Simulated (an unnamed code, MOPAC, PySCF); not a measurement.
How well does each level of theory give the lattice parameter a of zinc-blende InAs?

Reference value: 6.047 Å (measured, static lattice: zero-point anharmonic expansion removed; as tabulated in Mejia-Rodriguez and Trickey (2018), arXiv:1807.09216).

```json
[
 {"level (code)": "AM1 semi-empirical Hartree-Fock (MOPAC)", "value (Å)": "4.836"},
 {"level (code)": "PBE (unnamed code)", "value (Å)": "6.186"},
 {"level (code)": "r²SCAN0 (unnamed code)", "value (Å)": "(withheld)"},
 {"level (code)": "Hartree–Fock (unnamed code)", "value (Å)": "6.175"},
 {"level (code)": "MP2 (PySCF)", "value (Å)": "6.154 ± 0.02"}
]
```

### Question
Complete the blanks.

### Answer

- r²SCAN0 (unnamed code), value (Å): 6.065

Errors against the reference: AM1 semi-empirical Hartree-Fock (MOPAC) -20 %, PBE +2.30 %, r²SCAN0 +0.30 %, Hartree–Fock +2.12 %, MP2 +1.77 %.

Closest of the ranked levels: r²SCAN0 (+0.30 %). Among them AM1 semi-empirical Hartree-Fock (MOPAC) (-20 %) misses by most. Of the ranked levels only r²SCAN0 lands within 0.5 %.

A ± on a computed value is a rough bar: the spread of its extrapolation, a floor set from checks against published values, or a statistical error. AM1 semi-empirical Hartree-Fock (MOPAC): the cell moved over 20 % in volume from its start. AM1 semi-empirical Hartree-Fock (MOPAC): the method was fitted mainly to molecules. AM1 semi-empirical Hartree-Fock (MOPAC): the run uses a supercell at the zone centre in place of a k mesh. MP2 (PySCF): the In 4d shell is left out of the correlation, and the ± doesn't cover what that changes, so the miss isn't MP2's alone. Cutoffs and k meshes differ between the levels. The unnamed code's density-functional and Hartree–Fock values are scalar-relativistic unless marked +SOC, with PAW data made under PBE.

Differences are worked out from the printed values.
